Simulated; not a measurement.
**AlO (doublet): one geometry, many settings at distance Al1–O2 = 3.497 Å**

What do other methods and options give for AlO (doublet) at this geometry, and how long do they take?

The runs use an electronic-structure code, Gaussian basis; the settings change from run to run.

33 further runs of the same task are left out: 13 for a known fault of the program, 15 that didn't finish, 5 set aside as unsound or not needed.

## 1. The system

The geometry derives from a PBE0/def2-TZVP stationary point (not a proven minimum). One bond is set to the value named and the two fragments are kept rigid.

2 atoms, charge 0, spin multiplicity 2.

Atoms are counted from 1 here; the program's logs count them from 0.

No contacts short enough for the rule that draws bonds.

## 2. CCSDT(Q) on UHF/def2-SVP

File in.yaml:

```yaml
crystal:
  periodic: [false, false, false]
  atoms:
    - {symbol: Al, position_ang: [0.000000, 0.000000, 0.000000]}
    - {symbol: O, position_ang: [0.000000, 0.000000, 3.497000]}
basis:
  gaussian: {orbitals: def2-SVP}
magnetization: {spin_polarized: true, initial_magnetization: 1}
hamiltonian: {pseudopotentials: {relativity: scalar}}
correlation: {method: ccsdt_q, electrons: valence}
```

The run is started by

```sh
> dft run in.yaml --threads 1 --pin off --events-out ev --progress --plain --max-ram 2393MiB
```

The log of the run, shortened:

```text
Functional definition: HF
  name "HF"
  cite "Fock, Z. Phys. 61, 126 (1930) doi:10.1007/BF01340294"
  parent pbe
[...]
448 factors; integrals over basis functions are off by at most 1.2e-7 eV
[...]
mean field -8624.86100354 eV, -316.9577957394 hartree, gradient 2.5e-6 eV, S^2 1.761025; 34 other end points of the search recorded, 0 dependent functions left out
determinant -8624.86100354 eV, -316.9577957394 hartree, with singles and doubles -8629.25309981 eV, -317.1192023001 hartree
determinant -8624.85548389 eV, -316.9575928959 hartree, with singles and doubles -8629.36433268 eV, -317.1232900327 hartree
determinant -8624.80383580 eV, -316.9556948638 hartree, with singles and doubles -8629.18839367 eV, -317.1168243935 hartree
determinant -8624.77530736 eV, -316.9546464629 hartree, with singles and doubles -8629.15208353 eV, -317.1154900204 hartree
determinant -8624.60705041 eV, -316.9484631340 hartree, with singles and doubles -8628.99996856 eV, -317.1098998984 hartree
determinant -8623.87840867 eV, -316.9216860439 hartree, with singles and doubles -8628.72820018 eV, -317.0999125946 hartree
determinant -8623.82985703 eV, -316.9199018039 hartree, with singles and doubles -8628.51186464 eV, -317.0919624100 hartree
determinant -8623.81457454 eV, -316.9193401830 hartree, with singles and doubles -8628.46238221 eV, -317.0901439642 hartree
[...]
determinant -8622.14122275 eV, -316.8578456387 hartree, with singles and doubles -8627.94794352 eV, -317.0712386912 hartree
determinant -8621.41017964 eV, -316.8309803000 hartree, with singles and doubles -8626.47977182 eV, -317.0172843765 hartree
determinant -8624.86100354 eV, -316.9577957394 hartree, with singles and doubles -8629.26030470 eV, -317.1194670750 hartree
determinant -8624.85548389 eV, -316.9575928959 hartree, with singles and doubles -8629.38347610 eV, -317.1239935406 hartree
determinant -8624.80383580 eV, -316.9556948638 hartree, with singles and doubles -8629.18958152 eV, -317.1168680461 hartree
determinant -8624.77530736 eV, -316.9546464629 hartree, with singles and doubles -8629.15206454 eV, -317.1154893225 hartree
determinant -8624.60705041 eV, -316.9484631340 hartree, with singles and doubles -8629.00029269 eV, -317.1099118097 hartree
determinant -8622.79039634 eV, -316.8817023283 hartree, with singles and doubles -8629.15044236 eV, -317.1154297084 hartree
determinant -8622.77541276 eV, -316.8811516918 hartree, with singles and doubles -8628.87817325 eV, -317.1054240034 hartree
6 core orbitals not correlated: weight in the atoms' cores, before any rotation towards them, 1.000 or more for the frozen orbitals, at most 0.000 for the correlated occupied ones
reference -8624.85548389 eV, -316.9575928959 hartree; 5, 4 occupied and 21, 22 virtual orbitals, 448 factors
second order -3.63754177 eV of doubles, -0.00000000 eV of singles
cycle   1  -4.20584178 eV  change   -5.7e-1 eV  update   7.4e-2
[...]
cycle  73  -4.71216583 eV  change    1.6e-7 eV  update   4.1e-7
perturbative correction -0.04206982 eV, -0.0015460373 hartree
Total energy: -8629.60971953 eV, -317.1323078333 hartree
Relativity: scalar
```

Wall time 21 s (1 thread of Arm Neoverse V1, shared host).

From the report: ⟨S²⟩ of the determinant 1.712 (pure doublet: 0.75); correlation -4.7542 eV; T1 0.083; largest double amplitude 0.35. The determinant is far from a pure spin state, so its energy mixes those of several spin states (harmless only where they are near-degenerate, as at dissociation).

## 3. CCSDT(Q) on UHF/6-31G

File in.yaml:

```yaml
crystal:
  periodic: [false, false, false]
  atoms:
    - {symbol: Al, position_ang: [0.000000, 0.000000, 0.000000]}
    - {symbol: O, position_ang: [0.000000, 0.000000, 3.497000]}
basis:
  gaussian: {orbitals: 6-31G}
magnetization: {spin_polarized: true, initial_magnetization: 1}
correlation: {method: ccsdt_q, electrons: all}
```

Launched as before.

The log of the run, shortened:

```text
Functional definition: HF
  name "HF"
  cite "Fock, Z. Phys. 61, 126 (1930) doi:10.1007/BF01340294"
  parent pbe
[...]
369 factors; integrals over basis functions are off by at most 9.4e-8 eV
[...]
mean field -8616.10501947 eV, -316.6360192599 hartree, gradient 2.5e-6 eV, S^2 1.750546; 35 other end points of the search recorded, 0 dependent functions left out
determinant -8616.10501947 eV, -316.6360192599 hartree, with singles and doubles -8618.62762722 eV, -316.7287233846 hartree
determinant -8616.09648957 eV, -316.6357057919 hartree, with singles and doubles -8618.77732489 eV, -316.7342246727 hartree
determinant -8616.05415616 eV, -316.6341500675 hartree, with singles and doubles -8618.56102842 eV, -316.7262759238 hartree
determinant -8616.02289575 eV, -316.6330012689 hartree, with singles and doubles -8618.51005330 eV, -316.7244026229 hartree
[...]
determinant -8616.02289575 eV, -316.6330012689 hartree, with singles and doubles -8618.51033507 eV, -316.7244129779 hartree
determinant -8615.84345070 eV, -316.6264067848 hartree, with singles and doubles -8618.33037518 eV, -316.7177995736 hartree
determinant -8614.97684846 eV, -316.5945597399 hartree, with singles and doubles -8618.66082345 eV, -316.7299433235 hartree
determinant -8614.10793239 eV, -316.5626276631 hartree, with singles and doubles -8618.61833230 eV, -316.7283818027 hartree
determinant -8614.05588835 eV, -316.5607150799 hartree, with singles and doubles -8618.69010225 eV, -316.7310192998 hartree
reference -8616.09648957 eV, -316.6357057919 hartree; 11, 10 occupied and 11, 12 virtual orbitals, 369 factors
second order -2.01214307 eV of doubles, -0.00000000 eV of singles
cycle   1  -2.36141651 eV  change   -3.5e-1 eV  update   7.4e-2
[...]
cycle  69  -2.89381771 eV  change    2.7e-7 eV  update   3.0e-7
perturbative correction -0.03041463 eV, -0.0011177171 hartree
Total energy: -8619.02072192 eV, -316.7431693483 hartree
```

Wall time 30 s (1 thread of Arm Neoverse V1, shared host); peak memory 0.36 GiB.

From the report: ⟨S²⟩ of the determinant 1.700 (pure doublet: 0.75); correlation -2.9242 eV; T1 0.070; largest double amplitude 0.39. The determinant is far from a pure spin state, so its energy mixes those of several spin states (harmless only where they are near-degenerate, as at dissociation).

## 4. CISD/def2-TZVP

File in.yaml:

```yaml
crystal:
  periodic: [false, false, false]
  atoms:
    - {symbol: Al, position_ang: [0.000000, 0.000000, 0.000000]}
    - {symbol: O, position_ang: [0.000000, 0.000000, 3.497000]}
basis:
  gaussian: {orbitals: def2-TZVP}
magnetization: {spin_polarized: false, initial_magnetization: 1}
correlation: {active_space: {ras: {orbitals: [4, 1, 57], electrons: 9, max_holes: 2, max_particles: 2}, fixed_orbitals: true}}
accuracy: high
output: {forces: true}
```

Same command.

The log of the run, shortened:

```text
Functional definition: HF
  name "HF"
  cite "Fock, Z. Phys. 61, 126 (1930) doi:10.1007/BF01340294"
  parent pbe
[...]
829 factors; integrals over basis functions are off by at most 6.3e-9 eV
[...]
mean field -8615.84593099 eV, -316.6264979338 hartree, gradient 1.8e-8 eV, S^2 0.750000; 21 other end points of the search recorded, 0 dependent functions left out
reference -8615.84593099 eV, -316.6264979338 hartree; 11, 10 occupied and 57, 58 virtual orbitals, 829 factors
state -8622.69390853 eV, -316.8781564666 hartree
[...]
Total energy: -8622.69390853 eV, -316.8781564666 hartree
Atom 0 at     0.000000     0.000000     0.000000 Å, force     0.000000     0.000000     1.746691 eV/Å
Atom 1 at     0.000000     0.000000     3.497000 Å, force     0.000000     0.000000    -1.746691 eV/Å
Dipole moment:     0.000000    -0.000000    -2.042483 e Å
```

It took 25 s on 1 thread of Arm Neoverse V1, shared host; peak memory 0.59 GiB.

From the report: 36,977 determinants.

## 5. CCSDT(Q)/B on UHF/STO-3G

File in.yaml:

```yaml
crystal:
  periodic: [false, false, false]
  atoms:
    - {symbol: Al, position_ang: [0.000000, 0.000000, 0.000000]}
    - {symbol: O, position_ang: [0.000000, 0.000000, 3.497000]}
basis:
  gaussian: {orbitals: STO-3G}
magnetization: {spin_polarized: true, initial_magnetization: 1}
correlation: {method: ccsdt_q_b, electrons: all}
```

Same command.

The log of the run, shortened:

```text
Functional definition: HF
  name "HF"
  cite "Fock, Z. Phys. 61, 126 (1930) doi:10.1007/BF01340294"
  parent pbe
[...]
204 factors; integrals over basis functions are off by at most 2.3e-8 eV
[...]
mean field -8508.01424683 eV, -312.6637566318 hartree, gradient 2.0e-8 eV, S^2 1.740434; 32 other end points of the search recorded, 0 dependent functions left out
determinant -8508.01424683 eV, -312.6637566318 hartree, with singles and doubles -8508.85340398 eV, -312.6945950885 hartree
determinant -8507.99359429 eV, -312.6629976651 hartree, with singles and doubles -8508.82899076 eV, -312.6936979190 hartree
determinant -8507.98107033 eV, -312.6625374178 hartree, with singles and doubles -8508.81784746 eV, -312.6932884101 hartree
determinant -8507.97650946 eV, -312.6623698089 hartree, with singles and doubles -8508.81346272 eV, -312.6931272741 hartree
[...]
determinant -8506.68628346 eV, -312.6149548783 hartree, with singles and doubles -8508.51635277 eV, -312.6822086848 hartree
determinant -8506.68237714 eV, -312.6148113234 hartree, with singles and doubles -8508.59463407 eV, -312.6850854694 hartree
determinant -8506.65805418 eV, -312.6139174712 hartree, with singles and doubles -8508.46769132 eV, -312.6804204095 hartree
determinant -8508.01424683 eV, -312.6637566318 hartree, with singles and doubles -8508.86438555 eV, -312.6949986534 hartree
determinant -8506.69271527 eV, -312.6151912428 hartree, with singles and doubles -8508.81652832 eV, -312.6932399327 hartree
reference -8508.01424683 eV, -312.6637566318 hartree; 11, 10 occupied and 3, 4 virtual orbitals, 204 factors
second order -0.53396500 eV of doubles, -0.00000000 eV of singles
cycle   1  -0.70555407 eV  change   -1.7e-1 eV  update   4.7e-2
[...]
cycle 133  -0.86780608 eV  change    1.4e-7 eV  update   1.9e-6
perturbative correction -0.00109395 eV, -0.0000402019 hartree
Total energy: -8508.88314686 eV, -312.6956881189 hartree
```

It took 14 s on 1 thread of Arm Neoverse V1, shared host; peak memory 0.28 GiB.

From the report: ⟨S²⟩ of the determinant 1.740 (pure doublet: 0.75); correlation -0.8689 eV; T1 0.013; largest double amplitude 0.48. The determinant is far from a pure spin state, so its energy mixes those of several spin states (harmless only where they are near-degenerate, as at dissociation).

## 6. All runs side by side

```csv
level,correlated,functions,energy (eV),time
CCSDT(Q) on UHF/def2-SVP (relativity set),valence,32,-8629.6097,21 s
CCSDT(Q) on UHF/6-31G,all,22,-8619.0207,30 s
CISD/def2-TZVP,outside noble gas,68,-8622.6939,25 s
CCSDT(Q)/B on UHF/STO-3G,all,14,-8508.8831,14 s
```

## 7. Results

```
quantity                           value
    runs                               4
quickest  CCSDT(Q)/B on UHF/STO-3G, 14 s
 slowest     CCSDT(Q) on UHF/6-31G, 30 s
```

Total energies in different bases, with other cores or another treatment of relativity can't be set against each other. CCSDT(Q) on UHF/6-31G took 2 times as long as CCSDT(Q)/B on UHF/STO-3G; the jobs differ in more than the method.
